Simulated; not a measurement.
Results of PBEsol+SOC (PAW) for chalcopyrite CdSnP₂.

Settings: plane-wave cutoff 520 eV, 8×8×8 k mesh, Fermi–Dirac smearing 0.01 eV, PAW data made under PBE.

Response to compression and expansion (c/a stays at 1.964):

Shape and atoms are relaxed at each volume.

| V (Å³/atom) | P (GPa) | direct gap at Γ (eV) |
|---|---|---|
| 24.027 | 2.90 | 0.536 |
| 24.527 | 1.36 | 0.444 |
| 25.028 | -0.02 | 0.354 |
| 25.528 | -1.25 | 0.266 |
| 26.029 | -2.34 | 0.181 |

A straight line through the gaps at Γ against ln V gives a volume deformation potential dE_g(Γ)/d ln V of -4.4 eV: the gap at Γ widens under compression.

Measured, for comparison: band gap 1.17 eV (temperature not stated, not corrected to a static lattice, direct or pseudo-direct at Γ; as tabulated in Ghosh et al. (2024), arXiv:2401.16805).

Note: the relaxation could not lower the start's symmetry, so the cell can be a saddle point above a distorted one; the bulk modulus comes from volumes at which shape and atoms were relaxed.
